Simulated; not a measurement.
**CHSi (doublet): PBE0, B3LYP over a scan of the distance C2–H3, 6-31G**

How well do these functionals follow the top wave-function level for CHSi (doublet) over a scan of the distance C2–H3?

Computed with an electronic-structure code, Gaussian basis. Level: 6-31G, all electrons in the functionals.

To be run: PBE0, B3LYP, at 0.851 Å; 0.983 Å; 1.079 Å; 1.209 Å; 1.302 Å; 1.501 Å; 1.698 Å; 1.976 Å; 2.399 Å; 2.880 Å; 3.579 Å.

19 further runs of the same task are left out: 1 for a mislabelled method, 1 for a known fault of the program, 9 that didn't finish, 8 set aside as unsound or not needed.

**1. The system**

The geometry derives from a PBE0/def2-TZVP stationary point (not a proven minimum). One bond is set to the value named and the two fragments are kept rigid.

3 atoms, charge 0, spin multiplicity 2.

Atoms are counted from 1 here; the program's logs count them from 0.

Bond lengths: Si1–C2 1.682 Å, C2–H3 1.079 Å. Angles: Si1–C2–H3 180.0°.

No dispersion term is added. B3LYP takes the VWN-RPA correlation.

The geometry shown and the zero of energy belong to the point 1.079 Å. The yardstick, FCI, and other wave-function levels (R restricted, U unrestricted, valence and pair active spaces) come from earlier runs.

**2. PBE0, 0.851 Å**

The input, in.yaml:

```yaml
crystal:
  periodic: [false, false, false]
  atoms:
    - {symbol: Si, position_ang: [0.000000, 0.000000, 1.405301]}
    - {symbol: C, position_ang: [0.000000, 0.000000, -0.277150]}
    - {symbol: H, position_ang: [0.000000, 0.000000, -1.128150]}
basis:
  gaussian: {orbitals: 6-31G}
magnetization: {spin_polarized: true, initial_magnetization: 1}
hamiltonian: {xc: {name: PBE0}}
output: {orbitals: {seedname: orbitals}}
```

Run with:

```console
$ dft run in.yaml --threads 1 --pin off --events-out ev --progress --plain --max-ram 2393MiB
```

The program printed:

```text
Functional definition: PBE0
  name "PBE0"
  cite "Adamo & Barone, J. Chem. Phys. 110, 6158 (1999) doi:10.1063/1.478522"
  cite "Perdew, Burke & Ernzerhof, Phys. Rev. Lett. 77, 3865 (1996) doi:10.1103/PhysRevLett.77.3865"
  parent pbe
  parameter a = 0.25
  parameter kappa = 0.804
  parameter beta = 0.06672455060314922
  exchange = (1 - a)*pbe_x(kappa = kappa, mu = beta*pi^2/3) + a*exact_x
  correlation = pbe_c(beta = beta)
299 factors; integrals over basis functions are off by at most 2.3e-4 eV
mean field evaluation 1: about -8902.8936 eV, gradient 4.8e1 eV
mean field evaluation 2: about -8839.8370 eV, gradient 8.0e1 eV
mean field evaluation 4: about -8917.4251 eV, gradient 4.0e0 eV
mean field evaluation 8: about -8917.6023 eV, gradient 3.4e-1 eV
mean field evaluation 16: about -8917.6370 eV, gradient 3.0e-2 eV
mean field evaluation 32: about -8919.0951 eV, gradient 2.7e-5 eV
mean field evaluation 64: about -8917.9571 eV, gradient 5.0e0 eV
mean field -8919.09508213 eV, -327.7706986885 hartree, gradient 8.2e-5 eV, S^2 0.759856; 4 other end points of the search recorded, 0 dependent functions left out
reference -8919.09509912 eV, -327.7706993129 hartree; 11, 10 occupied and 13, 14 virtual orbitals, 299 factors
Total energy: -8919.09509912 eV, -327.7706993129 hartree
```

It took 2.3 s on 1 thread of Arm Neoverse V1, shared host.

From the report: ⟨S²⟩ of the determinant 0.760 (pure doublet: 0.75).

**3. PBE0, 0.983 Å**

The input, in.yaml:

```yaml
crystal:
  periodic: [false, false, false]
  atoms:
    - {symbol: Si, position_ang: [0.000000, 0.000000, 1.449301]}
    - {symbol: C, position_ang: [0.000000, 0.000000, -0.233150]}
    - {symbol: H, position_ang: [0.000000, 0.000000, -1.216150]}
basis:
  gaussian: {orbitals: 6-31G}
magnetization: {spin_polarized: true, initial_magnetization: 1}
hamiltonian: {xc: {name: PBE0}}
output: {forces: true, orbitals: {seedname: orbitals}}
```

The command is unchanged.

The program printed, shortened:

```text
Functional definition: PBE0
  name "PBE0"
  cite "Adamo & Barone, J. Chem. Phys. 110, 6158 (1999) doi:10.1063/1.478522"
  cite "Perdew, Burke & Ernzerhof, Phys. Rev. Lett. 77, 3865 (1996) doi:10.1103/PhysRevLett.77.3865"
  parent pbe
[...]
299 factors; integrals over basis functions are off by at most 2.4e-4 eV
[...]
mean field -8920.47983983 eV, -327.8215875953 hartree, gradient 4.0e-5 eV, S^2 0.759685; 2 other end points of the search recorded, 0 dependent functions left out
[...]
reference -8920.47985680 eV, -327.8215882190 hartree; 11, 10 occupied and 13, 14 virtual orbitals, 299 factors
Total energy: -8920.47985680 eV, -327.8215882190 hartree
Atom 0 at     0.000000     0.000000     1.449301 Å, force     0.000000     0.000000     1.427177 eV/Å
Atom 1 at     0.000000     0.000000    -0.233150 Å, force    -0.000000    -0.000000     3.487005 eV/Å
Atom 2 at     0.000000     0.000000    -1.216150 Å, force     0.000000     0.000000    -4.914182 eV/Å
Dipole moment:    -0.000000     0.000000    -0.158150 e Å
```

It took 0.96 s on 1 thread of Arm Neoverse V1, shared host.

From the report: ⟨S²⟩ of the determinant 0.760 (pure doublet: 0.75).

**4. PBE0, 1.079 Å**

The input, in.yaml:

```yaml
crystal:
  periodic: [false, false, false]
  atoms:
    - {symbol: Si, position_ang: [0.000000, 0.000000, 1.481442]}
    - {symbol: C, position_ang: [0.000000, 0.000000, -0.201009]}
    - {symbol: H, position_ang: [0.000000, 0.000000, -1.280432]}
basis:
  gaussian: {orbitals: 6-31G}
magnetization: {spin_polarized: true, initial_magnetization: 1}
hamiltonian: {xc: {name: PBE0}}
output: {forces: true, orbitals: {seedname: orbitals}}
```

Same command.

The program printed, shortened:

```text
Functional definition: PBE0
  name "PBE0"
  cite "Adamo & Barone, J. Chem. Phys. 110, 6158 (1999) doi:10.1063/1.478522"
  cite "Perdew, Burke & Ernzerhof, Phys. Rev. Lett. 77, 3865 (1996) doi:10.1103/PhysRevLett.77.3865"
  parent pbe
[...]
299 factors; integrals over basis functions are off by at most 2.4e-4 eV
[...]
mean field -8920.69771650 eV, -327.8295944155 hartree, gradient 4.1e-5 eV, S^2 0.759779; 1 other end points of the search recorded, 0 dependent functions left out
[...]
reference -8920.69773348 eV, -327.8295950393 hartree; 11, 10 occupied and 13, 14 virtual orbitals, 299 factors
Total energy: -8920.69773348 eV, -327.8295950393 hartree
Atom 0 at     0.000000     0.000000     1.481442 Å, force     0.000000     0.000000     1.528787 eV/Å
Atom 1 at     0.000000     0.000000    -0.201009 Å, force    -0.000000    -0.000000    -1.484012 eV/Å
Atom 2 at     0.000000     0.000000    -1.280432 Å, force     0.000000     0.000000    -0.044775 eV/Å
Dipole moment:     0.000000     0.000000    -0.160391 e Å
```

Run time: 0.9 s. Hardware: 1 thread of Arm Neoverse V1, shared host.

From the report: ⟨S²⟩ of the determinant 0.760 (pure doublet: 0.75).

**5. PBE0, 1.209 Å**

The input, in.yaml:

```yaml
crystal:
  periodic: [false, false, false]
  atoms:
    - {symbol: Si, position_ang: [0.000000, 0.000000, 1.524634]}
    - {symbol: C, position_ang: [0.000000, 0.000000, -0.157817]}
    - {symbol: H, position_ang: [0.000000, 0.000000, -1.366817]}
basis:
  gaussian: {orbitals: 6-31G}
magnetization: {spin_polarized: true, initial_magnetization: 1}
hamiltonian: {xc: {name: PBE0}}
output: {orbitals: {seedname: orbitals}}
```

Launched as before.

The program printed:

```text
Functional definition: PBE0
  name "PBE0"
  cite "Adamo & Barone, J. Chem. Phys. 110, 6158 (1999) doi:10.1063/1.478522"
  cite "Perdew, Burke & Ernzerhof, Phys. Rev. Lett. 77, 3865 (1996) doi:10.1103/PhysRevLett.77.3865"
  parent pbe
  parameter a = 0.25
  parameter kappa = 0.804
  parameter beta = 0.06672455060314922
  exchange = (1 - a)*pbe_x(kappa = kappa, mu = beta*pi^2/3) + a*exact_x
  correlation = pbe_c(beta = beta)
299 factors; integrals over basis functions are off by at most 2.5e-4 eV
mean field evaluation 1: about -8917.5347 eV, gradient 2.2e1 eV
mean field evaluation 2: about -8906.5961 eV, gradient 4.2e1 eV
mean field evaluation 4: about -8920.4477 eV, gradient 7.3e-1 eV
mean field evaluation 8: about -8920.4533 eV, gradient 3.2e-2 eV
mean field evaluation 16: about -8920.4535 eV, gradient 2.7e-5 eV
mean field -8920.45346516 eV, -327.8206183441 hartree, gradient 2.7e-5 eV, S^2 0.760212; 1 other end points of the search recorded, 0 dependent functions left out
reference -8920.45348225 eV, -327.8206189723 hartree; 11, 10 occupied and 13, 14 virtual orbitals, 299 factors
Total energy: -8920.45348225 eV, -327.8206189723 hartree
```

Run time: 0.63 s. Hardware: 1 thread of Arm Neoverse V1, shared host.

From the report: ⟨S²⟩ of the determinant 0.760 (pure doublet: 0.75).

From 1.079 Å: +0.244 eV.

**6. PBE0, 1.302 Å**

The input, in.yaml:

```yaml
crystal:
  periodic: [false, false, false]
  atoms:
    - {symbol: Si, position_ang: [0.000000, 0.000000, 1.555634]}
    - {symbol: C, position_ang: [0.000000, 0.000000, -0.126817]}
    - {symbol: H, position_ang: [0.000000, 0.000000, -1.428817]}
basis:
  gaussian: {orbitals: 6-31G}
magnetization: {spin_polarized: true, initial_magnetization: 1}
hamiltonian: {xc: {name: PBE0}}
output: {orbitals: {seedname: orbitals}}
```

Same command.

The program printed:

```text
Functional definition: PBE0
  name "PBE0"
  cite "Adamo & Barone, J. Chem. Phys. 110, 6158 (1999) doi:10.1063/1.478522"
  cite "Perdew, Burke & Ernzerhof, Phys. Rev. Lett. 77, 3865 (1996) doi:10.1103/PhysRevLett.77.3865"
  parent pbe
  parameter a = 0.25
  parameter kappa = 0.804
  parameter beta = 0.06672455060314922
  exchange = (1 - a)*pbe_x(kappa = kappa, mu = beta*pi^2/3) + a*exact_x
  correlation = pbe_c(beta = beta)
299 factors; integrals over basis functions are off by at most 2.6e-4 eV
mean field evaluation 1: about -8917.3560 eV, gradient 2.2e1 eV
mean field evaluation 2: about -8906.9188 eV, gradient 4.1e1 eV
mean field evaluation 4: about -8920.0730 eV, gradient 8.1e-1 eV
mean field evaluation 8: about -8920.0798 eV, gradient 3.2e-2 eV
mean field evaluation 16: about -8920.0799 eV, gradient 2.8e-5 eV
mean field -8920.07993521 eV, -327.8068913718 hartree, gradient 2.8e-5 eV, S^2 0.760802; 1 other end points of the search recorded, 0 dependent functions left out
reference -8920.07995244 eV, -327.8068920048 hartree; 11, 10 occupied and 13, 14 virtual orbitals, 299 factors
Total energy: -8920.07995244 eV, -327.8068920048 hartree
```

It took 0.69 s on 1 thread of Arm Neoverse V1, shared host.

From the report: ⟨S²⟩ of the determinant 0.761 (pure doublet: 0.75).

From 1.079 Å: +0.618 eV.

**7. PBE0, 1.501 Å**

The input, in.yaml:

```yaml
crystal:
  periodic: [false, false, false]
  atoms:
    - {symbol: Si, position_ang: [0.000000, 0.000000, 1.621967]}
    - {symbol: C, position_ang: [0.000000, 0.000000, -0.060484]}
    - {symbol: H, position_ang: [0.000000, 0.000000, -1.561484]}
basis:
  gaussian: {orbitals: 6-31G}
magnetization: {spin_polarized: true, initial_magnetization: 1}
hamiltonian: {xc: {name: PBE0}}
output: {forces: true, orbitals: {seedname: orbitals}}
```

Launched as before.

The program printed, shortened:

```text
Functional definition: PBE0
  name "PBE0"
  cite "Adamo & Barone, J. Chem. Phys. 110, 6158 (1999) doi:10.1063/1.478522"
  cite "Perdew, Burke & Ernzerhof, Phys. Rev. Lett. 77, 3865 (1996) doi:10.1103/PhysRevLett.77.3865"
  parent pbe
[...]
299 factors; integrals over basis functions are off by at most 2.8e-4 eV
[...]
mean field -8919.07767960 eV, -327.7700591573 hartree, gradient 8.9e-5 eV, S^2 0.763619; 2 other end points of the search recorded, 0 dependent functions left out
[...]
reference -8919.07769723 eV, -327.7700598054 hartree; 11, 10 occupied and 13, 14 virtual orbitals, 299 factors
Total energy: -8919.07769723 eV, -327.7700598054 hartree
Atom 0 at     0.000000     0.000000     1.621967 Å, force    -0.000000    -0.000000     1.944785 eV/Å
Atom 1 at     0.000000     0.000000    -0.060484 Å, force     0.000000     0.000000    -7.198901 eV/Å
Atom 2 at     0.000000     0.000000    -1.561484 Å, force    -0.000000    -0.000000     5.254116 eV/Å
Dipole moment:    -0.000000     0.000000    -0.116023 e Å
```

It took 0.87 s on 1 thread of Arm Neoverse V1, shared host.

From the report: ⟨S²⟩ of the determinant 0.764 (pure doublet: 0.75).

From 1.079 Å: +1.620 eV.

**8. PBE0, 1.698 Å**

The input, in.yaml:

```yaml
crystal:
  periodic: [false, false, false]
  atoms:
    - {symbol: Si, position_ang: [0.000000, 0.000000, -1.687634]}
    - {symbol: C, position_ang: [0.000000, 0.000000, -0.005183]}
    - {symbol: H, position_ang: [0.000000, 0.000000, 1.692817]}
basis:
  gaussian: {orbitals: 6-31G}
magnetization: {spin_polarized: true, initial_magnetization: 1}
hamiltonian: {xc: {name: PBE0}}
output: {orbitals: {seedname: orbitals}}
```

Launched as before.

The program printed:

```text
Functional definition: PBE0
  name "PBE0"
  cite "Adamo & Barone, J. Chem. Phys. 110, 6158 (1999) doi:10.1063/1.478522"
  cite "Perdew, Burke & Ernzerhof, Phys. Rev. Lett. 77, 3865 (1996) doi:10.1103/PhysRevLett.77.3865"
  parent pbe
  parameter a = 0.25
  parameter kappa = 0.804
  parameter beta = 0.06672455060314922
  exchange = (1 - a)*pbe_x(kappa = kappa, mu = beta*pi^2/3) + a*exact_x
  correlation = pbe_c(beta = beta)
299 factors; integrals over basis functions are off by at most 2.2e-4 eV
mean field evaluation 1: about -8915.3084 eV, gradient 2.1e1 eV
mean field evaluation 2: about -8903.4069 eV, gradient 4.3e1 eV
mean field evaluation 4: about -8918.0264 eV, gradient 1.8e0 eV
mean field evaluation 8: about -8918.0641 eV, gradient 1.5e-1 eV
mean field evaluation 16: about -8918.0672 eV, gradient 1.7e-4 eV
mean field -8918.06717516 eV, -327.7329238043 hartree, gradient 2.0e-5 eV, S^2 0.774873; 2 other end points of the search recorded, 0 dependent functions left out
reference -8918.06719367 eV, -327.7329244841 hartree; 11, 10 occupied and 13, 14 virtual orbitals, 299 factors
Total energy: -8918.06719367 eV, -327.7329244841 hartree
```

It took 0.72 s on 1 thread of Arm Neoverse V1, shared host.

From the report: ⟨S²⟩ of the determinant 0.775 (pure doublet: 0.75).

From 1.079 Å: +2.631 eV.

**9. PBE0, 1.976 Å**

The input, in.yaml:

```yaml
crystal:
  periodic: [false, false, false]
  atoms:
    - {symbol: Si, position_ang: [0.000000, 0.000000, -1.780301]}
    - {symbol: C, position_ang: [0.000000, 0.000000, -0.097850]}
    - {symbol: H, position_ang: [0.000000, 0.000000, 1.878150]}
basis:
  gaussian: {orbitals: 6-31G}
magnetization: {spin_polarized: true, initial_magnetization: 1}
hamiltonian: {xc: {name: PBE0}}
output: {forces: true, orbitals: {seedname: orbitals}}
```

The command is unchanged.

The program printed, shortened:

```text
Functional definition: PBE0
  name "PBE0"
  cite "Adamo & Barone, J. Chem. Phys. 110, 6158 (1999) doi:10.1063/1.478522"
  cite "Perdew, Burke & Ernzerhof, Phys. Rev. Lett. 77, 3865 (1996) doi:10.1103/PhysRevLett.77.3865"
  parent pbe
[...]
299 factors; integrals over basis functions are off by at most 1.1e-4 eV
[...]
mean field -8916.89007383 eV, -327.6896661282 hartree, gradient 4.5e-5 eV, S^2 1.029274; 2 other end points of the search recorded, 0 dependent functions left out
[...]
reference -8916.89009424 eV, -327.6896668780 hartree; 11, 10 occupied and 13, 14 virtual orbitals, 299 factors
Total energy: -8916.89009424 eV, -327.6896668780 hartree
Atom 0 at     0.000000     0.000000    -1.780301 Å, force     0.000000     0.000000    -2.390596 eV/Å
Atom 1 at     0.000000     0.000000    -0.097850 Å, force    -0.000000    -0.000000     5.642694 eV/Å
Atom 2 at     0.000000     0.000000     1.878150 Å, force     0.000000     0.000000    -3.252098 eV/Å
Dipole moment:     0.000000    -0.000000    -0.002234 e Å
```

Run time: 0.93 s. Hardware: 1 thread of Arm Neoverse V1, shared host.

From the report: ⟨S²⟩ of the determinant 1.029 (pure doublet: 0.75).

From 1.079 Å: +3.808 eV.

**10. PBE0, 2.399 Å**

The input, in.yaml:

```yaml
crystal:
  periodic: [false, false, false]
  atoms:
    - {symbol: Si, position_ang: [0.000000, 0.000000, -1.921301]}
    - {symbol: C, position_ang: [0.000000, 0.000000, -0.238850]}
    - {symbol: H, position_ang: [0.000000, 0.000000, 2.160150]}
basis:
  gaussian: {orbitals: 6-31G}
magnetization: {spin_polarized: true, initial_magnetization: 1}
hamiltonian: {xc: {name: PBE0}}
output: {orbitals: {seedname: orbitals}}
```

The command is unchanged.

The program printed, shortened:

```text
Functional definition: PBE0
  name "PBE0"
  cite "Adamo & Barone, J. Chem. Phys. 110, 6158 (1999) doi:10.1063/1.478522"
  cite "Perdew, Burke & Ernzerhof, Phys. Rev. Lett. 77, 3865 (1996) doi:10.1103/PhysRevLett.77.3865"
  parent pbe
[...]
299 factors; integrals over basis functions are off by at most 1.4e-4 eV
[...]
mean field -8916.09624969 eV, -327.6604936292 hartree, gradient 2.1e-6 eV, S^2 1.574476; 13 other end points of the search recorded, 0 dependent functions left out
reference -8916.09627198 eV, -327.6604944482 hartree; 11, 10 occupied and 13, 14 virtual orbitals, 299 factors
Total energy: -8916.09627198 eV, -327.6604944482 hartree
```

It took 4.9 s on 1 thread of Arm Neoverse V1, shared host.

From the report: ⟨S²⟩ of the determinant 1.574 (pure doublet: 0.75). The determinant is far from a pure spin state, so its energy mixes those of several spin states (harmless only where they are near-degenerate, as at dissociation).

From 1.079 Å: +4.601 eV.

**11. PBE0, 2.880 Å**

The input, in.yaml:

```yaml
crystal:
  periodic: [false, false, false]
  atoms:
    - {symbol: Si, position_ang: [0.000000, 0.000000, -2.081634]}
    - {symbol: C, position_ang: [0.000000, 0.000000, -0.399183]}
    - {symbol: H, position_ang: [0.000000, 0.000000, 2.480817]}
basis:
  gaussian: {orbitals: 6-31G}
magnetization: {spin_polarized: true, initial_magnetization: 1}
hamiltonian: {xc: {name: PBE0}}
output: {forces: true, orbitals: {seedname: orbitals}}
```

Launched as before.

The program printed, shortened:

```text
Functional definition: PBE0
  name "PBE0"
  cite "Adamo & Barone, J. Chem. Phys. 110, 6158 (1999) doi:10.1063/1.478522"
  cite "Perdew, Burke & Ernzerhof, Phys. Rev. Lett. 77, 3865 (1996) doi:10.1103/PhysRevLett.77.3865"
  parent pbe
[...]
299 factors; integrals over basis functions are off by at most 9.7e-5 eV
[...]
mean field -8915.86131767 eV, -327.6518600365 hartree, gradient 2.4e-6 eV, S^2 1.748339; 17 other end points of the search recorded, 0 dependent functions left out
[...]
reference -8915.86134158 eV, -327.6518609152 hartree; 11, 10 occupied and 13, 14 virtual orbitals, 299 factors
Total energy: -8915.86134158 eV, -327.6518609152 hartree
Atom 0 at     0.000000     0.000000    -2.081634 Å, force    -0.000000     0.000000    -2.722118 eV/Å
Atom 1 at     0.000000     0.000000    -0.399183 Å, force     0.000000    -0.000000     2.939720 eV/Å
Atom 2 at     0.000000     0.000000     2.480817 Å, force    -0.000000     0.000000    -0.217602 eV/Å
Dipole moment:    -0.000000     0.000000    -0.152686 e Å
```

Run time: 4.8 s. Hardware: 1 thread of Arm Neoverse V1, shared host.

From the report: ⟨S²⟩ of the determinant 1.748 (pure doublet: 0.75). The determinant is far from a pure spin state, so its energy mixes those of several spin states (harmless only where they are near-degenerate, as at dissociation).

From 1.079 Å: +4.836 eV.

**12. PBE0, 3.579 Å**

The input, in.yaml:

```yaml
crystal:
  periodic: [false, false, false]
  atoms:
    - {symbol: Si, position_ang: [0.000000, 0.000000, -2.314634]}
    - {symbol: C, position_ang: [0.000000, 0.000000, -0.632183]}
    - {symbol: H, position_ang: [0.000000, 0.000000, 2.946817]}
basis:
  gaussian: {orbitals: 6-31G}
magnetization: {spin_polarized: true, initial_magnetization: 1}
hamiltonian: {xc: {name: PBE0}}
output: {orbitals: {seedname: orbitals}}
```

Same command.

The program printed, shortened:

```text
Functional definition: PBE0
  name "PBE0"
  cite "Adamo & Barone, J. Chem. Phys. 110, 6158 (1999) doi:10.1063/1.478522"
  cite "Perdew, Burke & Ernzerhof, Phys. Rev. Lett. 77, 3865 (1996) doi:10.1103/PhysRevLett.77.3865"
  parent pbe
[...]
299 factors; integrals over basis functions are off by at most 2.3e-4 eV
[...]
mean field -8915.79605675 eV, -327.6494617419 hartree, gradient 9.6e-6 eV, S^2 1.793369; 21 other end points of the search recorded, 0 dependent functions left out
reference -8915.79608230 eV, -327.6494626810 hartree; 11, 10 occupied and 13, 14 virtual orbitals, 299 factors
Total energy: -8915.79608230 eV, -327.6494626810 hartree
```

It took 6 s on 1 thread of Arm Neoverse V1, shared host.

From the report: ⟨S²⟩ of the determinant 1.793 (pure doublet: 0.75). The determinant is far from a pure spin state, so its energy mixes those of several spin states (harmless only where they are near-degenerate, as at dissociation).

From 1.079 Å: +4.902 eV.

Orbitals, density, ELF and potential are computed afterwards from the orbital file.

Frontier orbitals at PBE0/6-31G (alpha spin), with the share of their density that lies nearest to each atom:

| orbital | energy (eV) | lies on |
| --- | --- | --- |
| HOMO-1 | -7.93 | Si1 56 %; C2 43 % |
| HOMO | -7.60 | C2 72 %; Si1 28 % |
| LUMO | -1.84 | Si1 68 %; C2 32 % |

ELF in a plane through or near 3 of the atoms.

Ten even steps from '0' (0.00) to '9' (1.00):
```
0000000110000000000000000000
0000014432100000000000000000
0000157754222100000000000000
0000478876444420000144200000
0001589886555541000367510000
0002799987667762002899960000
0014899877788874004999994000
0015898212788885007999997100
0026996251774786008999998300
0026994784645686008999999400
0026994785646586008999999400
0026996261672786008999998300
0015898323788885007999997100
0014899867788874004999994000
0002799987667762002899960000
0001589886555541000378510000
0000478876444420000144200000
0000157754222100000000000000
0000013432100000000000000000
0000000110000000000000000000
```
The map spans 11.1 Å across and 5.2 Å up, centred on the molecule. Atoms in the plane (x, y in Å): Si1 (-2.3, 0.0), C2 (-0.6, 0.0), H3 (2.9, 0.0).

On the surface of density 0.002 e/bohr³ the electrostatic potential runs from -0.68 V near C2 to 1.65 V near Si1.

The spin density lies nearest to C2 54 %; H3 32 % (beta excess); Si1 14 %.

(Continued in part 2 of 2.)
